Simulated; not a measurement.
Question: SrO (rock salt, Fm-3m) is relaxed with DFT-PBE with PAW potentials. What lattice parameters of the conventional cell result?

Answer: a = 5.195 Å.

Question: Is it a metal or does it have a gap at this level?

Answer: A gap of 3.33 eV, indirect.

Measured, for comparison: a (Å) 5.160 [room temperature; 300 K; as given in Juan A. Santana, Jaron T. Krogel, Paul R. C. Kent et al., The Journal of Chemical Physics (2016), arXiv:1608.06321] against 5.195. The calculation is for a static lattice.

Symmetry was held in the PBE relaxation; phonons on a q-mesh show no instability. Spin–orbit coupling is left out wherever it is not named.

Potentials: the later of the program's two PAW sets.
